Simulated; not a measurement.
Direct gap at Γ of fluorite CaF2: levels of theory against measurement

Reference value: 12.1 eV (measured, temperature not stated, no zero-point or thermal correction; as tabulated in Cadelano and Cappellini (2011), arXiv:1107.5962).

```csv
level (code),value (eV)
LDA,…
PBE,7.55
RPBE,7.89
r²SCAN,8.21
B3LYP (VWN-RPA form),9.89
r²SCAN0,10.79
Hartree–Fock,19.26
G0W0@HSE06,…
G0W0@PBEsol,…
```

Question: Complete the blanks.

Answer: 
- LDA, value (eV): 7.18
- G0W0@HSE06, value (eV): 12.35
- G0W0@PBEsol, value (eV): 11.34

Differences against the reference: LDA -4.92 eV, PBE -4.55 eV, RPBE -4.21 eV, r²SCAN -3.89 eV, B3LYP (VWN-RPA form) -2.21 eV, r²SCAN0 -1.31 eV, Hartree–Fock +7.16 eV, G0W0@HSE06 +0.25 eV, G0W0@PBEsol -0.76 eV.

Once the reference is moved by up to 0.85 eV (a margin picked here for doubts on the reference and the settings, and for temperature and zero-point motion) and values within 0.03 eV count as equal, the nearest can be G0W0@HSE06 (+0.25 eV) or G0W0@PBEsol (-0.76 eV). Among them Hartree–Fock (+7.16 eV) misses by most.

Density-functional gaps are differences of (generalised) Kohn–Sham levels of a static lattice; semilocal ones lie below quasiparticle gaps as a rule. Measured gaps hold zero-point and thermal shifts unless a correction is named.  G0W0@HSE06: GW on a hybrid start was not checked against another program. Values are at the measured cell. Cutoffs and k meshes differ between the levels. The program's density-functional and Hartree–Fock values are scalar-relativistic unless marked +SOC, with PAW data made under PBE.

Differences are worked out from the printed values.
